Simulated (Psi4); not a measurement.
# PBE/def2-TZVP run of OCS (carbonyl sulfide), part 2 of 2

Psi4 1.11. The steps go on from the part before.

### 3 The triplet: energy and gradient at UPBE/def2-TZVP

Contents of job.json:

```json
{
  "schema_name": "qcschema_input",
  "schema_version": 1,
  "molecule": {
    "schema_name": "qcschema_molecule",
    "schema_version": 2,
    "symbols": ["O", "C", "S"],
    "geometry": [1.74230859, 1.29334746, 1.10010406, 0.18281211, 0.13568234, 0.11542447, -1.9251018, -1.42902979, -1.21552854],
    "molecular_charge": 0,
    "molecular_multiplicity": 3,
    "fix_symmetry": "c1",
    "fix_com": true,
    "fix_orientation": true
  },
  "driver": "gradient",
  "model": {
    "method": "pbe",
    "basis": "def2-TZVP"
  },
  "keywords": {
    "reference": "uks",
    "puream": true,
    "e_convergence": 1e-09,
    "d_convergence": 1e-08,
    "scf_type": "pk",
    "dft_radial_points": 99,
    "dft_spherical_points": 590,
    "maxiter": 100
  }
}
```

Command:

```console
psi4 --qcschema job.json -n 1 --memory 2200MB
```

stdout:

```text
Psi4 1.11 release

gradient() will perform analytic gradient computation.

   => Loading Basis Set <=

    Name: DEF2-TZVP
    Role: ORBITAL
    Keyword: BASIS

         ---------------------------------------------------------
                                   SCF
                              UKS Reference
                        1 Threads,   2098 MiB Core
         ---------------------------------------------------------

  ==> Geometry <==

    Molecular point group: c1
    Full point group: C_inf_v

    Geometry (in Bohr), charge = 0, multiplicity = 3:

       Center              X                  Y                   Z               Mass
    ------------   -----------------  -----------------  -----------------  -----------------
         O            1.742308590000     1.293347460000     1.100104060000    15.994914619570
         C            0.182812110000     0.135682340000     0.115424470000    12.000000000000
         S           -1.925101800000    -1.429029790000    -1.215528540000    31.972071174400

  Running in c1 symmetry.

  Rotational constants: A = ************  B =      0.18440  C =      0.18440 [cm^-1]
  Rotational constants: A = ************  B =   5528.06859  C =   5528.06859 [MHz]
  Nuclear repulsion =   79.654995880865272

  Charge       = 0
  Multiplicity = 3
  Electrons    = 30
  Nalpha       = 16
  Nbeta        = 14

  ==> Algorithm <==

  SCF Algorithm Type is PK.
  DIIS enabled.
  MOM disabled.
  Fractional occupation disabled.
  Guess Type is SAD.
  Energy threshold   = 1.00e-09
  Density threshold  = 1.00e-08
  Integral threshold = 1.00e-12

  ==> Primary Basis <==

  Basis Set: DEF2-TZVP
    Blend: DEF2-TZVP
    Number of shells: 35
    Number of basis functions: 99
    Number of Cartesian functions: 114
    Spherical Harmonics?: true
    Max angular momentum: 3

  ==> DFT Potential <==

   => LibXC <=

    Version 7.1.2

   => Composite Functional: PBE <=

    PBE GGA Exchange-Correlation Functional

    Deriv               =              1
    GGA                 =           TRUE
    Meta                =          FALSE

    Exchange Hybrid     =          FALSE
    MP2 Hybrid          =          FALSE

   => Exchange Functionals <=

    1.0000     XC_GGA_X_PBE

   => Correlation Functionals <=

    1.0000     XC_GGA_C_PBE

   => LibXC Density Thresholds  <==

    XC_GGA_C_PBE:  1.00E-12
    XC_GGA_X_PBE:  1.00E-15

   => Molecular Quadrature <=

    Radial Scheme          =       TREUTLER
    Pruning Scheme         =           NONE
    Nuclear Scheme         =       TREUTLER

    Blocking Scheme        =         OCTREE
    BS radius alpha        =              1
    Pruning alpha          =              1
    Radial Points          =             99
    Spherical Points       =            590
    Total Points           =         165484
    Total Blocks           =           1279
    Max Points             =            256
    Max Functions          =             97
    Weights Tolerance      =       1.00E-15

  ==> Integral Setup <==

  Using in-core PK algorithm.
   Calculation information:
      Number of atoms:                   3
      Number of AO shells:              35
      Number of primitives:             67
      Number of atomic orbitals:       114
      Number of basis functions:        99

      Integral cutoff                 1.00e-12
      Number of threads:                 1

  Performing in-core PK
  Using 24507450 doubles for integral storage.
  We computed 182165 shell quartets total.
  Whereas there are 198765 unique shell quartets.

  ==> DiskJK: Disk-Based J/K Matrices <==

    J tasked:                  Yes
    K tasked:                   No
    wK tasked:                  No
    Memory [MiB]:             1175
    Schwarz Cutoff:          1E-12

  Cached 100.0% of DFT collocation blocks in 0.389 [GiB].

  Minimum eigenvalue in the overlap matrix is 7.4308669374E-04.
  Reciprocal condition number of the overlap matrix is 1.4179840030E-04.
    Using symmetric orthogonalization.

  ==> Pre-Iterations <==

  SCF Guess: Superposition of Atomic Densities via on-the-fly atomic UHF (no occupation information).

   -------------------------
    Irrep   Nso     Nmo
   -------------------------
     A         99      99
   -------------------------
    Total      99      99
   -------------------------

  ==> Iterations <==

                        Total Energy        Delta E     RMS |[F,P]|

   @UKS iter SAD:  -511.06312291921734   -5.11063e+02   0.00000e+00
   @UKS iter   1:  -510.84126489993974    2.21858e-01   8.32262e-03 ADIIS/DIIS
   @UKS iter   2:  -508.34928095358794    2.49198e+00   2.10467e-02 ADIIS/DIIS
   @UKS iter   3:  -511.05114094223330   -2.70186e+00   4.19216e-03 ADIIS/DIIS
   @UKS iter   4:  -511.04214356023078    8.99738e-03   4.80337e-03 ADIIS/DIIS
   @UKS iter   5:  -511.12484403741229   -8.27005e-02   1.04317e-03 ADIIS/DIIS
   @UKS iter   6:  -511.13094996667758   -6.10593e-03   2.27959e-04 ADIIS/DIIS
   @UKS iter   7:  -511.13114499947471   -1.95033e-04   4.33841e-05 DIIS
   @UKS iter   8:  -511.13115535710074   -1.03576e-05   1.22095e-05 DIIS
   @UKS iter   9:  -511.13115612158418   -7.64483e-07   1.37255e-06 DIIS
   @UKS iter  10:  -511.13115613696681   -1.53826e-08   4.53583e-07 DIIS
   @UKS iter  11:  -511.13115613833793   -1.37112e-09   9.69052e-08 DIIS
   @UKS iter  12:  -511.13115613840284   -6.49152e-11   2.97852e-08 DIIS
   @UKS iter  13:  -511.13115613840858   -5.74119e-12   3.07535e-09 DIIS
  Energy and wave function converged.

  ==> Post-Iterations <==

   Electrons on quadrature grid:
      Nalpha   =   15.9999999964 ; deviation = -3.642e-09
      Nbeta    =   13.9999999974 ; deviation = -2.593e-09
      Ntotal   =   29.9999999938 ; deviation = -6.234e-09

   @Spin Contamination Metric:   5.316976780E-03
   @S^2 Expected:                2.000000000E+00
   @S^2 Observed:                2.005316977E+00
   @S   Expected:                1.000000000E+00
   @S   Observed:                1.000000000E+00

    Orbital Energies [Eh]
    ---------------------

    Alpha Occupied:

       1A    -88.124430     2A    -18.813683     3A     -9.962676
       4A     -7.746105     5A     -5.770849     6A     -5.764634
       7A     -5.758009     8A     -1.036362     9A     -0.777881
      10A     -0.490709    11A     -0.435837    12A     -0.433976
      13A     -0.417911    14A     -0.319847    15A     -0.289387
      16A     -0.084055

    Alpha Virtual:

      17A     -0.059020    18A     -0.004934    19A      0.056455
      20A      0.122450    21A      0.175481    22A      0.184739
      23A      0.235171    24A      0.236775    25A      0.242168
      26A      0.251051    27A      0.258543    28A      0.368816
      29A      0.371716    30A      0.390181    31A      0.484876
      32A      0.509734    33A      0.519095    34A      0.611958
      35A      0.614082    36A      0.662822    37A      0.784763
      38A      0.827059    39A      1.026747    40A      1.039838
      41A      1.119638    42A      1.319341    43A      1.319562
      44A      1.320725    45A      1.336320    46A      1.338496
      47A      1.360765    48A      1.382153    49A      1.387050
      50A      1.387932    51A      1.438562    52A      1.509158
      53A      1.509184    54A      1.657255    55A      1.677389
      56A      1.678399    57A      1.686737    58A      1.729333
      59A      1.884037    60A      1.899810    61A      2.164417
      62A      2.185276    63A      2.205429    64A      2.254615
      65A      2.547437    66A      2.548126    67A      2.549126
      68A      2.791693    69A      2.805666    70A      2.815656
      71A      2.820731    72A      2.898261    73A      2.899960
      74A      2.923953    75A      3.093161    76A      3.111333
      77A      3.285619    78A      3.714463    79A      3.727371
      80A      3.865427    81A      4.588985    82A      4.978859
      83A      4.978907    84A      5.381330    85A      5.381993
      86A      6.110451    87A      6.111563    88A      6.237156
      89A      6.252556    90A      6.375537    91A      6.599932
      92A      6.615645    93A      6.963328    94A      8.631503
      95A      8.653953    96A      9.149818    97A     20.337422
      98A     22.475688    99A     43.413181

    Beta Occupied:

       1A    -88.119992     2A    -18.802180     3A     -9.954366
       4A     -7.741601     5A     -5.762025     6A     -5.757723
       7A     -5.755376     8A     -1.015980     9A     -0.746950
      10A     -0.464627    11A     -0.413204    12A     -0.407682
      13A     -0.380873    14A     -0.277021

    Beta Virtual:

      15A     -0.249304    16A     -0.045912    17A     -0.016226
      18A      0.017314    19A      0.071786    20A      0.132722
      21A      0.189628    22A      0.199647    23A      0.263464
      24A      0.265513    25A      0.278274    26A      0.280645
      27A      0.283669    28A      0.381640    29A      0.396739
      30A      0.418605    31A      0.500978    32A      0.523456
      33A      0.533891    34A      0.640801    35A      0.641681
      36A      0.682577    37A      0.796608    38A      0.847019
      39A      1.044985    40A      1.065712    41A      1.143530
      42A      1.343805    43A      1.347842    44A      1.352804
      45A      1.356117    46A      1.371560    47A      1.385998
      48A      1.400193    49A      1.416263    50A      1.418221
      51A      1.454967    52A      1.565494    53A      1.566663
      54A      1.695809    55A      1.713914    56A      1.714165
      57A      1.717258    58A      1.752340    59A      1.904601
      60A      1.922532    61A      2.191888    62A      2.212649
      63A      2.220499    64A      2.267833    65A      2.571172
      66A      2.589089    67A      2.589139    68A      2.811356
      69A      2.834075    70A      2.866229    71A      2.866675
      72A      2.924874    73A      2.925578    74A      2.942610
      75A      3.117894    76A      3.144780    77A      3.305062
      78A      3.733069    79A      3.755339    80A      3.879334
      81A      4.608695    82A      5.015421    83A      5.015472
      84A      5.407583    85A      5.408094    86A      6.159363
      87A      6.160357    88A      6.258699    89A      6.281397
      90A      6.394478    91A      6.620521    92A      6.642641
      93A      6.978083    94A      8.659884    95A      8.667778
      96A      9.159735    97A     20.349961    98A     22.487182
      99A     43.426271

    Final Occupation by Irrep:
              A
    DOCC [    14 ]
    SOCC [     2 ]
    NA   [    16 ]
    NB   [    14 ]

  @UKS Final Energy:  -511.13115613840858

   => Energetics <=

    Nuclear Repulsion Energy =             79.6549958808652718
    One-Electron Energy =                -861.7574610433853195
    Two-Electron Energy =                 310.3868518430507493
    DFT Exchange-Correlation Energy =     -39.4155428189392936
    Empirical Dispersion Energy =           0.0000000000000000
    VV10 Nonlocal Energy =                  0.0000000000000000
    Total Energy =                       -511.1311561384085849

  UHF NO Occupations:
  HONO-2 :   14  A 1.9984199
  HONO-1 :   15  A 1.0000000
  HONO-0 :   16  A 1.0000000
  LUNO+0 :   17  A 0.0015801
  LUNO+1 :   18  A 0.0004444
  LUNO+2 :   19  A 0.0003211
  LUNO+3 :   20  A 0.0001416

Computation Completed

Properties will be evaluated at   0.000000,   0.000000,   0.000000 [a0]

Properties computed using the SCF density matrix

 Multipole Moments:

 ------------------------------------------------------------------------------------
     Multipole            Electronic (a.u.)      Nuclear  (a.u.)        Total (a.u.)
 ------------------------------------------------------------------------------------

 L = 1.  Multiply by 2.5417464519 to convert [e a0] to [Debye]
 Dipole X            :         15.3526560          -15.7662874           -0.4136314
 Dipole Y            :         11.3965659          -11.7036029           -0.3070370
 Dipole Z            :          9.6939074           -9.9550773           -0.2611699
 Magnitude           :                                                    0.5775573

 ------------------------------------------------------------------------------------

	total time  =         14 seconds =       0.23 minutes

         ------------------------------------------------------------
                                   SCF GRAD
         ------------------------------------------------------------

  ==> Geometry <==

    Molecular point group: c1
    Full point group: C_inf_v

    Geometry (in Bohr), charge = 0, multiplicity = 3:

       Center              X                  Y                   Z               Mass
    ------------   -----------------  -----------------  -----------------  -----------------
         O            1.742308590000     1.293347460000     1.100104060000    15.994914619570
         C            0.182812110000     0.135682340000     0.115424470000    12.000000000000
         S           -1.925101800000    -1.429029790000    -1.215528540000    31.972071174400

  Nuclear repulsion =   79.654995880865272

  ==> Basis Set <==

  Basis Set: DEF2-TZVP
    Blend: DEF2-TZVP
    Number of shells: 35
    Number of basis functions: 99
    Number of Cartesian functions: 114
    Spherical Harmonics?: true
    Max angular momentum: 3

  ==> DirectJKGrad: Integral-Direct SCF Gradients <==

    Gradient:                    1
    J tasked:                  Yes
    K tasked:                   No
    wK tasked:                  No
    Integrals threads:           1
    Schwarz Cutoff:          1E-12

  ==> DFT Potential <==

   => LibXC <=

    Version 7.1.2

   => Composite Functional: PBE <=

    PBE GGA Exchange-Correlation Functional

    Deriv               =              1
    GGA                 =           TRUE
    Meta                =          FALSE

    Exchange Hybrid     =          FALSE
    MP2 Hybrid          =          FALSE

   => Exchange Functionals <=

    1.0000     XC_GGA_X_PBE

   => Correlation Functionals <=

    1.0000     XC_GGA_C_PBE

   => LibXC Density Thresholds  <==

    XC_GGA_C_PBE:  1.00E-12
    XC_GGA_X_PBE:  1.00E-15

   => Molecular Quadrature <=

    Radial Scheme          =       TREUTLER
    Pruning Scheme         =           NONE
    Nuclear Scheme         =       TREUTLER

    Blocking Scheme        =         OCTREE
    BS radius alpha        =              1
    Pruning alpha          =              1
    Radial Points          =             99
    Spherical Points       =            590
    Total Points           =         165484
    Total Blocks           =           1279
    Max Points             =            256
    Max Functions          =             97
    Weights Tolerance      =       1.00E-15

  -Total Gradient:
     Atom            X                  Y                   Z
    ------   -----------------  -----------------  -----------------
       1       -0.095035143198    -0.070551411614    -0.060006145061
       2        0.043748696933     0.032484048650     0.027623587221
       3        0.051287136611     0.038067874613     0.032382993708

	total time  =          6 seconds =       0.10 minutes

    Psi4 run time: 0:00:20.42
```

The result, in JSON:

```text
{
 "driver": "gradient",
 "model": {
  "method": "pbe",
  "basis": "def2-TZVP"
 },
 "success": true,
 "return_result": [-0.09503514319784534, -0.07055141161356471, -0.06000614506080015, 0.043748696933482184, 0.032484048650066016, 0.027623587221070015, 0.051287136610962736, 0.03806787461349401, 0.03238299370771214],
 "properties": {
  "calcinfo_nbasis": 99,
  "calcinfo_nmo": 99,
  "calcinfo_nalpha": 16,
  "calcinfo_nbeta": 14,
  "calcinfo_natom": 3,
  "nuclear_repulsion_energy": 79.65499588086527,
  "return_energy": -511.1311561384086,
  "return_gradient": [-0.09503514319784534, -0.07055141161356471, -0.06000614506080015, 0.043748696933482184, 0.032484048650066016, 0.027623587221070015, 0.051287136610962736, 0.03806787461349401, 0.03238299370771214],
  "scf_one_electron_energy": -861.7574610433853,
  "scf_two_electron_energy": 310.38685184305075,
  "scf_xc_energy": -39.415542818939294,
  "scf_dipole_moment": [-0.4136314271100172, -0.30703704096205975, -0.2611699418521951],
  "scf_total_energy": -511.1311561384086,
  "scf_total_gradient": [-0.09503514319784534, -0.07055141161356471, -0.06000614506080015, 0.043748696933482184, 0.032484048650066016, 0.027623587221070015, 0.051287136610962736, 0.03806787461349401, 0.03238299370771214],
  "scf_iterations": 13
 }
}
```

Wall time 22 s (1 thread of AMD EPYC 7B13 (Zen 3), shared host); peak memory 0.8 GiB.

### 4 Results

The summary covers parts 1 to 2.

At PBE/def2-TZVP:

| quantity | value |
| --- | --- |
| singlet: total energy | -511.31732 Eh |
| singlet: dipole moment | 0.67 D |
| singlet: HOMO energy | -7.44 eV |
| singlet: LUMO energy | -1.79 eV |
| singlet: HOMO–LUMO gap | 5.64 eV |
| triplet: total energy | -511.13116 Eh |
| triplet: dipole moment | 1.47 D |
| triplet: HOMO energy (highest over α and β) | -2.29 eV |
| triplet: ⟨S²⟩ | 2.005 |
| triplet: largest force on an atom | 6.824 eV/Å |
| vertical energy of the triplet above the singlet | 5.066 eV |

In words: At this shape the triplet lies 5.07 eV (117 kcal/mol) above the singlet. Mulliken charges (singlet) run from -0.13 on S3 to +0.21 on C2; they depend strongly on the basis. At PBE/def2-TZVP: The measured dipole moment is 0.71 D (NIST CCCBDB); the computed value is 0.04 D (6 %) too low.
